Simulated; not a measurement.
**Al2H2 (singlet): inputs that go wrong at distance Al1–H3 = 1.449 Å**

3 inputs are run for Al2H2 (singlet) as typed; the log has to tell whether the result can be used and what must change.

Computed with an electronic-structure code, Gaussian basis. Level: the settings change from run to run.

9 further runs of the same task are left out: 8 that didn't finish, 1 set aside as unsound or not needed.

### Step 1. The geometry

The geometry derives from a PBE0/def2-TZVP stationary point (not a proven minimum). One bond is set to the value named and the two fragments are kept rigid.

4 atoms, charge 0, spin multiplicity 1.

Atoms are counted from 1 here; the program's logs count them from 0.

Bond lengths: Al1–Al2 2.634 Å, Al1–H3 1.449 Å, Al1–H4 1.823 Å. Angles: Al2–Al1–H3 148.7°, Al2–Al1–H4 46.0°, H3–Al1–H4 102.7°.

### Step 2. Try 1

The input, in.yaml:

```yaml
crystal:
  periodic: [false, false, false]
  atoms:
    - {symbol: Al, position_ang: [0.000000, 0.091033, 1.267368]}
    - {symbol: Al, position_ang: [0.000000, -0.020756, -1.364257]}
    - {symbol: H, position_ang: [0.000000, -0.608704, 2.536214]}
    - {symbol: H, position_ang: [0.000000, -1.272541, 0.057404]}
basis:
  gaussian: {orbitals: cc-pVDZ, point_charges: [{charge: -1.00, position_ang: [2.971, -0.470, -0.546]}]}
correlation: {method: fic_mrcisd_q, electrons: outside_noble_gas, active_space: {window: {electrons: 2, orbitals: 2}, states: [{multiplicity: 1, irrep: 12, weights: [1]}]}}
```

On the command line:

```bash
$ dft run in.yaml --threads 1 --pin off --events-out ev --progress --plain --max-ram 2393MiB
```

Output:

```text
Functional definition: HF
  name "HF"
  cite "Fock, Z. Phys. 61, 126 (1930) doi:10.1007/BF01340294"
  parent pbe
  exchange = exact_x
  correlation = 0
877 factors; integrals over basis functions are off by at most 1.5e-7 eV
mean field evaluation 1: about -13195.7140 eV, gradient 8.8e0 eV
mean field evaluation 2: about -13195.7165 eV, gradient 8.8e0 eV
mean field evaluation 4: about -13196.3831 eV, gradient 7.6e-1 eV
mean field evaluation 8: about -13196.3917 eV, gradient 1.0e-3 eV
mean field -13196.39167675 eV, -484.9584492850 hartree, gradient 1.7e-6 eV, S^2 0.000000; 0 other end points of the search recorded, 0 dependent functions left out; unrestricted orbitals would lower it
reference -13196.39167675 eV, -484.9584492850 hartree; 14, 14 occupied and 32, 32 virtual orbitals, 877 factors
Error: the irrep 12 is not accepted for these orbitals, which take A, or 1 to 1
```

Wall time 0.54 s (1 thread of Arm Neoverse V1, shared host).

What is wrong: The run stopped with an error. The symmetry label isn't in the molecule's group. To mend it, name an irrep that the log lists.

### Step 3. Try 2

The input, in.yaml:

```yaml
crystal:
  periodic: [false, false, false]
  atoms:
    - {symbol: Al, position_ang: [0.000000, 0.091033, 1.267368]}
    - {symbol: Al, position_ang: [0.000000, -0.020756, -1.364257]}
    - {symbol: H, position_ang: [0.000000, -0.608704, 2.536214]}
    - {symbol: H, position_ang: [0.000000, -1.272541, 0.057404]}
basis:
  gaussian: {orbitals: 6-31G}
hamiltonian: {xc: r2scan}
correlation: {method: fic_mrcisd_q, electrons: all, active_space: {window: {electrons: 2, orbitals: 2}}}
```

Launched as before.

Output:

```text
Error: invalid value for `correlation.active_space`: it starts from restricted Hartree–Fock orbitals; set hamiltonian.xc: hf without magnetization.spin_polarized
```

Wall time 0.03 s (1 thread of Arm Neoverse V1, shared host).

**Diagnosis.** The run was refused. An active space is asked on a functional's orbitals. Fix: start from Hartree-Fock.

### Step 4. Try 3

The input, in.yaml:

```yaml
crystal:
  periodic: [false, false, false]
  atoms:
    - {symbol: Al, position_ang: [0.000000, 0.091033, 1.267368]}
    - {symbol: Al, position_ang: [0.000000, -0.020756, -1.364257]}
    - {symbol: H, position_ang: [0.000000, -0.608704, 2.536214]}
    - {symbol: H, position_ang: [0.000000, -1.272541, 0.057404]}
basis:
  gaussian: {orbitals: cc-pVDZ}
correlation: {method: fic_mrcisd_q, electrons: outside_noble_gas, active_space: {window: {electrons: 2, orbitals: 2}}}
scf: {omitted_lower_state_checks: [cluster_reference]}
magnetization: {spin_polarized: true, initial_magnetization: 0}
```

Launched as before.

Output:

```text
Error: invalid value for `correlation.active_space`: it starts from restricted Hartree–Fock orbitals; set hamiltonian.xc: hf without magnetization.spin_polarized
```

Run time: 0.03 s. Hardware: 1 thread of Arm Neoverse V1, shared host.

What is wrong: The run was refused. An active space is asked on unrestricted orbitals. Fix: drop spin_polarized: true.

### Step 5. Summary

```tsv
try	level	ended	cause	time
1	MRCISD+Q(2,2)/cc-pVDZ	stopped by an error	the symmetry label isn't in the molecule's group	0.54 s
2	MRCISD+Q(2,2)/6-31G	refused	an active space is asked on a functional's orbitals	0.03 s
3	MRCISD+Q(2,2)/cc-pVDZ	refused	an active space is asked on unrestricted orbitals	0.03 s
```

1 stopped by an error, 2 refused.
